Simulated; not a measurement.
According to LDA in a plane-wave PAW code, TiPbO₃ in the cubic perovskite structure (Pm-3m) relaxes to a = 3.885 Å. Ti has 6 nearest neighbours from 1.94 Å (octahedral); Pb has 12 nearest neighbours from 2.75 Å (cuboctahedral). Its formation energy from the elements is -2.43 eV/atom, with no fitted shifts.

It is gapped at this level: 1.52 eV (smallest direct gap 1.52 eV). The valence maximum lies at X and the conduction minimum at Γ. The hole mass is 0.21, 0.73, 0.73 mₑ (principal values).

The bulk modulus is 206 GPa. The relaxed-ion elastic constants in GPa are C11 = 348, C12 = 135, C44 = 105. The elastic constants imply a Debye temperature near 512 K. Perturbation theory gives ε∞ = 8.58. Born charges are Ti +7.22, Pb +3.91, O -3.71 e. The phonon dispersion is unstable, down to 145i cm⁻¹. Without the LO–TO term the highest mode at Γ lies at 505 cm^-1.

Measured, for comparison: a (Å) 3.930 [0 K or low temperature; 0 K; as given in D. I. Bilc, R. Orlando, R. Shaltaf et al., Physical Review B (2008), arXiv:0805.0753] against 3.885. The calculation is for a static lattice.

This is a known high-temperature phase of the composition, computed here at zero pressure and temperature. The LDA relaxation kept the symmetry of its start. No spin polarisation was allowed. The references are the lowest solids computed at this level, not always the standard phases (solids in place of the gases). Spin–orbit coupling is left out wherever it is not named.

Potentials: the earlier of the program's two PAW sets. The files were generated under PBE; for other functionals the program regenerates the frozen cores, and for LDA and PBEsol the local potential too.
